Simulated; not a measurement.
# BH3+ (doublet): one geometry, many settings at distance B1–H2 = 1.135 Å

What do other methods and options give for BH3+ (doublet) at this geometry, and how long do they take?

Program: an electronic-structure code, Gaussian basis. Level of theory: the settings change from run to run. These are calculated values, not measurements.

8 further runs of the same task are left out: 5 that didn't finish, 3 set aside as unsound or not needed.

### Step 1. The system

The geometry derives from a PBE0/def2-TZVP stationary point (not a proven minimum). One bond is set to the value named and the two fragments are kept rigid.

4 atoms, charge 1, spin multiplicity 2.

Atoms are counted from 1 here; the program's logs count them from 0.

Bond lengths: B1–H2 1.135 Å, B1–H3 1.174 Å, B1–H4 1.276 Å. Angles: H2–B1–H3 145.8°, H2–B1–H4 68.5°, H3–B1–H4 145.8°.

As a file:

```xyz
4
BH3
B     0.00000    0.00577    0.05966
H     0.00000    0.64433   -0.87867
H     0.00000    0.00577    1.23387
H     0.00000   -0.71201   -0.99509
```

### Step 2. CCSDT(Q)/B on UHF/STO-3G

Input file in.yaml:

```yaml
crystal:
  periodic: [false, false, false]
  atoms:
    - {symbol: B, position_ang: [0.000000, 0.005772, 0.059659]}
    - {symbol: H, position_ang: [0.000000, 0.644332, -0.878673]}
    - {symbol: H, position_ang: [0.000000, 0.005772, 1.233873]}
    - {symbol: H, position_ang: [0.000000, -0.712012, -0.995087]}
basis:
  gaussian: {orbitals: STO-3G}
total_charge: 1
magnetization: {spin_polarized: true, initial_magnetization: 1}
correlation: {method: ccsdt_q_b, electrons: outside_noble_gas}
```

The run is started by

```console
$ dft run in.yaml --threads 1 --pin off --events-out ev --progress --plain --max-ram 2393MiB
```

The log of the run:

```text
Functional definition: HF
  name "HF"
  cite "Fock, Z. Phys. 61, 126 (1930) doi:10.1007/BF01340294"
  parent pbe
  exchange = exact_x
  correlation = 0
108 factors; integrals over basis functions are off by at most 4.1e-8 eV
mean field evaluation 1: about -697.6309 eV, gradient 6.4e0 eV
mean field evaluation 2: about -697.6297 eV, gradient 6.3e0 eV
mean field evaluation 4: about -697.9844 eV, gradient 3.8e-1 eV
mean field evaluation 8: about -697.9873 eV, gradient 1.4e-6 eV
mean field evaluation 16: about -697.9914 eV, gradient 4.1e-2 eV
mean field -697.98728744 eV, -25.6505597007 hartree, gradient 1.3e-6 eV, S^2 0.755608; 1 other end points of the search recorded, 0 dependent functions left out
1 core orbitals not correlated: weight in the atoms' cores, before any rotation towards them, 1.000 or more for the frozen orbitals, at most 0.000 for the correlated occupied ones
reference -697.98728744 eV, -25.6505597007 hartree; 3, 2 occupied and 4, 5 virtual orbitals, 108 factors
second order -0.79660666 eV of doubles, -0.00000000 eV of singles
cycle   1  -1.05110696 eV  change   -2.5e-1 eV  update   4.0e-2
cycle   2  -1.19621842 eV  change   -1.5e-1 eV  update   1.7e-2
cycle   3  -1.20848196 eV  change   -1.2e-2 eV  update   5.1e-3
cycle   4  -1.20984139 eV  change   -1.4e-3 eV  update   1.4e-3
cycle   5  -1.20895092 eV  change    8.9e-4 eV  update   5.1e-4
cycle   6  -1.20967923 eV  change   -7.3e-4 eV  update   2.1e-4
cycle   7  -1.20937846 eV  change    3.0e-4 eV  update   8.6e-5
cycle   8  -1.20943579 eV  change   -5.7e-5 eV  update   3.2e-5
cycle   9  -1.20945062 eV  change   -1.5e-5 eV  update   8.6e-6
cycle  10  -1.20943966 eV  change    1.1e-5 eV  update   2.2e-6
cycle  11  -1.20943969 eV  change   -2.2e-8 eV  update   7.0e-7
cycle  12  -1.20943990 eV  change   -2.1e-7 eV  update   2.0e-7
perturbative correction -0.00023661 eV, -0.0000086952 hartree
Total energy: -699.19696395 eV, -25.6950144923 hartree
```

Run time: 1.4 s. Hardware: 1 thread of AMD EPYC 7R43, shared host.

From the report: ⟨S²⟩ of the determinant 0.756 (pure doublet: 0.75); correlation -1.2097 eV; T1 0.007; largest double amplitude 0.05.

### Step 3. MRCISD+Q(3,2)/def2-SVP

Changes to in.yaml since step 2:

```diff
@@ -8,5 +8,6 @@
 basis:
-  gaussian: {orbitals: STO-3G}
+  gaussian: {orbitals: def2-SVP}
 total_charge: 1
-magnetization: {spin_polarized: true, initial_magnetization: 1}
-correlation: {method: ccsdt_q_b, electrons: outside_noble_gas}
+magnetization: {spin_polarized: false, initial_magnetization: 1}
+correlation: {method: fic_mrcisd_q, electrons: all, active_space: {window: {electrons: 3, orbitals: 2}}}
+scf: {lower_state_search: off}
```

Launched as before.

The log of the run:

```text
Functional definition: HF
  name "HF"
  cite "Fock, Z. Phys. 61, 126 (1930) doi:10.1007/BF01340294"
  parent pbe
  exchange = exact_x
  correlation = 0
these checks for a lower state are left out or cut short: stability, starts, cluster_reference, orbital_swaps, neighbouring_geometries, increment
299 factors; integrals over basis functions are off by at most 2.1e-3 eV
mean field evaluation 1: about -705.6264 eV, gradient 9.0e0 eV
mean field evaluation 2: about -705.6266 eV, gradient 9.0e0 eV
mean field evaluation 4: about -706.0248 eV, gradient 3.1e-1 eV
mean field evaluation 8: about -706.0261 eV, gradient 9.7e-7 eV
mean field -706.02609091 eV, -25.9459802792 hartree, gradient 1.2e-6 eV, S^2 0.750000; 0 other end points of the search recorded, 0 dependent functions left out
reference -706.02609091 eV, -25.9459802792 hartree; 4, 3 occupied and 25, 26 virtual orbitals, 299 factors
state -706.02609091 eV, -25.9459802792 hartree
contracted CI cycle   1: correlation 0.00000000 eV, 0.0000000000 hartree, residual 1.36e1 eV
contracted CI cycle   2: correlation -2.44694369 eV, -0.0899235221 hartree, residual 2.41e0 eV
contracted CI cycle   3: correlation -2.52252195 eV, -0.0927009719 hartree, residual 6.07e-1 eV
contracted CI cycle   4: correlation -2.52686293 eV, -0.0928604998 hartree, residual 1.55e-1 eV
contracted CI cycle   5: correlation -2.52714758 eV, -0.0928709608 hartree, residual 4.10e-2 eV
contracted CI cycle   6: correlation -2.52717017 eV, -0.0928717908 hartree, residual 1.10e-2 eV
contracted CI cycle   7: correlation -2.52717206 eV, -0.0928718603 hartree, residual 3.85e-3 eV
contracted CI cycle   8: correlation -2.52717227 eV, -0.0928718678 hartree, residual 1.21e-3 eV
state -706.02609091 eV, -25.9459802792 hartree; corrected -708.67009146 eV, -26.0431455073 hartree
WARN: 1 active orbitals are nearly empty or full. The corrections depend on them more than the energy does, and are more stable in an active space without them
Total energy: -708.67009146 eV, -26.0431455073 hartree
Checks for a lower state left out: stability, starts, cluster_reference, orbital_swaps, neighbouring_geometries, increment
```

It took 0.36 s on 1 thread of AMD EPYC 7R43, shared host.

From the report: 2 determinants; active occupations 2.00, 1.00. The report marks this result as in doubt.

### Step 4. HF/6-31++G**

Input file in.yaml:

```yaml
crystal:
  periodic: [false, false, false]
  atoms:
    - {symbol: B, position_ang: [0.000000, 0.005772, 0.059659]}
    - {symbol: H, position_ang: [0.000000, 0.644332, -0.878673]}
    - {symbol: H, position_ang: [0.000000, 0.005772, 1.233873]}
    - {symbol: H, position_ang: [0.000000, -0.712012, -0.995087]}
basis:
  gaussian: {orbitals: "6-31++G**"}
total_charge: 1
magnetization: {spin_polarized: true, initial_magnetization: 1}
hamiltonian: {xc: hf}
scf: {lower_state_search: full}
output: {forces: true, orbitals: {seedname: orbitals}}
```

Launched as before.

The log of the run:

```text
Functional definition: HF
  name "HF"
  cite "Fock, Z. Phys. 61, 126 (1930) doi:10.1007/BF01340294"
  parent pbe
  exchange = exact_x
  correlation = 0
337 factors; integrals over basis functions are off by at most 1.1e-3 eV
mean field evaluation 1: about -706.2326 eV, gradient 8.1e0 eV
mean field evaluation 2: about -706.2333 eV, gradient 8.1e0 eV
mean field evaluation 4: about -706.7506 eV, gradient 4.7e-1 eV
mean field evaluation 8: about -706.7546 eV, gradient 3.9e-3 eV
mean field evaluation 16: about -702.5154 eV, gradient 1.5e1 eV
mean field evaluation 32: about -706.7502 eV, gradient 3.2e-1 eV
mean field -706.75464439 eV, -25.9727541257 hartree, gradient 2.4e-5 eV, S^2 0.757026; 4 other end points of the search recorded, 0 dependent functions left out
the calculation of the forces begins
reference -706.75464439 eV, -25.9727541257 hartree; 4, 3 occupied and 33, 34 virtual orbitals, 337 factors
Total energy: -706.75464439 eV, -25.9727541257 hartree
Atom 0 at     0.000000     0.005772     0.059659 Å, force    -0.000000    -1.118424     2.674402 eV/Å
Atom 1 at     0.000000     0.644332    -0.878673 Å, force     0.000000     1.606729    -2.294610 eV/Å
Atom 2 at     0.000000     0.005772     1.233873 Å, force    -0.000000    -0.202844    -0.351219 eV/Å
Atom 3 at     0.000000    -0.712012    -0.995087 Å, force     0.000000    -0.285460    -0.028573 eV/Å
Dipole moment:     0.000000    -0.051297    -0.230686 e Å
```

It took 0.33 s on 1 thread of AMD EPYC 7R43, shared host.

From the report: ⟨S²⟩ of the determinant 0.757 (pure doublet: 0.75).

### Step 5. NEVPT2(1,2)/6-31G*

Input file in.yaml:

```yaml
crystal:
  periodic: [false, false, false]
  atoms:
    - {symbol: B, position_ang: [0.000000, 0.005772, 0.059659]}
    - {symbol: H, position_ang: [0.000000, 0.644332, -0.878673]}
    - {symbol: H, position_ang: [0.000000, 0.005772, 1.233873]}
    - {symbol: H, position_ang: [0.000000, -0.712012, -0.995087]}
basis:
  gaussian: {orbitals: "6-31G*"}
total_charge: 1
magnetization: {spin_polarized: false, initial_magnetization: 1}
correlation: {method: sc_nevpt2, electrons: all, active_space: {window: {electrons: 1, orbitals: 2}}}
scf: {lower_state_search: full}
```

Same command.

The log of the run:

```text
Functional definition: HF
  name "HF"
  cite "Fock, Z. Phys. 61, 126 (1930) doi:10.1007/BF01340294"
  parent pbe
  exchange = exact_x
  correlation = 0
235 factors; integrals over basis functions are off by at most 7.1e-4 eV
mean field evaluation 1: about -706.1077 eV, gradient 9.0e0 eV
mean field evaluation 2: about -706.1089 eV, gradient 9.0e0 eV
mean field evaluation 4: about -706.4826 eV, gradient 2.9e-1 eV
mean field evaluation 8: about -706.4837 eV, gradient 1.7e-3 eV
mean field evaluation 16: about -706.3450 eV, gradient 4.1e0 eV
mean field evaluation 32: about -706.4837 eV, gradient 8.1e-7 eV
mean field -706.48365303 eV, -25.9627953770 hartree, gradient 3.1e-6 eV, S^2 0.750000; 3 other end points of the search recorded, 0 dependent functions left out
reference -706.48365303 eV, -25.9627953770 hartree; 4, 3 occupied and 17, 18 virtual orbitals, 235 factors
state -706.48365303 eV, -25.9627953770 hartree
state -706.48365303 eV, -25.9627953770 hartree; corrected -708.24993114 eV, -26.0277049005 hartree
WARN: 1 active orbitals are nearly empty or full. The corrections depend on them more than the energy does, and are more stable in an active space without them
Total energy: -708.24993114 eV, -26.0277049005 hartree
```

Run time: 0.27 s. Hardware: 1 thread of AMD EPYC 7R43, shared host.

From the report: 1 determinant; active occupations 1.00, 0.00. The report marks this result as in doubt.

### Step 6. NEVPT2(5,4)/def2-mTZVP

Input file in.yaml:

```yaml
crystal:
  periodic: [false, false, false]
  atoms:
    - {symbol: B, position_ang: [0.000000, 0.005772, 0.059659]}
    - {symbol: H, position_ang: [0.000000, 0.644332, -0.878673]}
    - {symbol: H, position_ang: [0.000000, 0.005772, 1.233873]}
    - {symbol: H, position_ang: [0.000000, -0.712012, -0.995087]}
basis:
  gaussian: {orbitals: def2-mTZVP, point_charges: [{charge: 0.50, position_ang: [3.989, 0.108, 0.406]}]}
total_charge: 1
magnetization: {spin_polarized: false, initial_magnetization: 1}
correlation: {method: sc_nevpt2, electrons: outside_noble_gas, active_space: {window: {electrons: 5, orbitals: 4}}}
```

Launched as before.

The log of the run:

```text
Functional definition: HF
  name "HF"
  cite "Fock, Z. Phys. 61, 126 (1930) doi:10.1007/BF01340294"
  parent pbe
  exchange = exact_x
  correlation = 0
284 factors; integrals over basis functions are off by at most 1.1e-3 eV
mean field evaluation 1: about -704.3986 eV, gradient 9.6e0 eV
mean field evaluation 2: about -704.3960 eV, gradient 9.6e0 eV
mean field evaluation 4: about -704.8509 eV, gradient 3.7e-1 eV
mean field evaluation 8: about -704.8523 eV, gradient 7.4e-4 eV
mean field -704.85228229 eV, -25.9028436083 hartree, gradient 2.9e-6 eV, S^2 0.750000; 0 other end points of the search recorded, 0 dependent functions left out
reference -704.85228229 eV, -25.9028436083 hartree; 4, 3 occupied and 24, 25 virtual orbitals, 284 factors
state -705.25616485 eV, -25.9176860185 hartree
state -705.25616485 eV, -25.9176860185 hartree; corrected -706.46156793 eV, -25.9619837647 hartree
Total energy: -706.46156793 eV, -25.9619837647 hartree
```

Wall time 0.3 s (1 thread of AMD EPYC 7R43, shared host).

From the report: 24 determinants; active occupations 2.00, 1.98, 1.00, 0.02.

### Step 7. NEVPT2(3,10)/6-31++G**

Input file in.yaml:

```yaml
crystal:
  periodic: [false, false, false]
  atoms:
    - {symbol: B, position_ang: [0.000000, 0.005772, 0.059659]}
    - {symbol: H, position_ang: [0.000000, 0.644332, -0.878673]}
    - {symbol: H, position_ang: [0.000000, 0.005772, 1.233873]}
    - {symbol: H, position_ang: [0.000000, -0.712012, -0.995087]}
basis:
  gaussian: {orbitals: "6-31++G**"}
total_charge: 1
magnetization: {spin_polarized: false, initial_magnetization: 1}
correlation: {method: sc_nevpt2, electrons: all, active_space: {window: {electrons: 3, orbitals: 10}, states: [{multiplicity: 2, weights: [1, 0.5, 0.5]}], root: 0}}
```

The command is unchanged.

The log of the run:

```text
Functional definition: HF
  name "HF"
  cite "Fock, Z. Phys. 61, 126 (1930) doi:10.1007/BF01340294"
  parent pbe
  exchange = exact_x
  correlation = 0
610 factors; integrals over basis functions are off by at most 2.2e-7 eV
mean field evaluation 1: about -706.2120 eV, gradient 1.0e1 eV
mean field evaluation 2: about -706.2128 eV, gradient 1.0e1 eV
mean field evaluation 4: about -706.6549 eV, gradient 3.9e-1 eV
mean field evaluation 8: about -706.6564 eV, gradient 7.2e-4 eV
mean field -706.65642666 eV, -25.9691446909 hartree, gradient 2.7e-6 eV, S^2 0.750000; 0 other end points of the search recorded, 0 dependent functions left out
reference -706.65642666 eV, -25.9691446909 hartree; 4, 3 occupied and 33, 34 virtual orbitals, 610 factors
state -707.58932278 eV, -26.0034279910 hartree
state -702.59380226 eV, -25.8198459980 hartree
state -702.26933195 eV, -25.8079219341 hartree
state -707.58932278 eV, -26.0034279910 hartree; corrected -708.98015655 eV, -26.0545401890 hartree
state -702.59380226 eV, -25.8198459980 hartree; corrected -704.22966081 eV, -25.8799626909 hartree
state -702.26933195 eV, -25.8079219341 hartree; corrected -703.89577197 eV, -25.8676925024 hartree
Total energy: -708.98015655 eV, -26.0545401890 hartree
```

Run time: 4.8 s. Hardware: 1 thread of AMD EPYC 7R43, shared host.

From the report: 264 determinants; active occupations (of the averaged states) 1.72, 0.98, 0.25, 0.02, 0.01, 0.01, 0.00, 0.00, 0.00, 0.00.

### Step 8. All runs side by side

 † marks a result that the program doubts.

```csv
level,correlated,functions,energy (eV),time
CCSDT(Q)/B on UHF/STO-3G,outside noble gas,8,-699.1970,1.4 s
"MRCISD+Q(3,2)/def2-SVP †",all,29,-708.6701,0.36 s
HF/6-31++G**,,37,-706.7546,0.33 s
"NEVPT2(1,2)/6-31G* †",all,21,-708.2499,0.27 s
"NEVPT2(5,4)/def2-mTZVP (beside a point charge)",outside noble gas,28,-706.4616,0.3 s
"NEVPT2(3,10)/6-31++G** (lowest root of an average)",all,37,-708.9802,4.8 s
```

### Step 9. Summary of results

| quantity | value |
| --- | --- |
| runs | 6 |
| quickest | NEVPT2(1,2)/6-31G* †, 0.27 s |
| slowest | NEVPT2(3,10)/6-31++G** (lowest root of an average), 4.8 s |

In words: Total energies in different bases, with other cores or another treatment of relativity can't be set against each other. NEVPT2(3,10)/6-31++G** (lowest root of an average) took 18 times as long as NEVPT2(1,2)/6-31G* †; the jobs differ in more than the method.
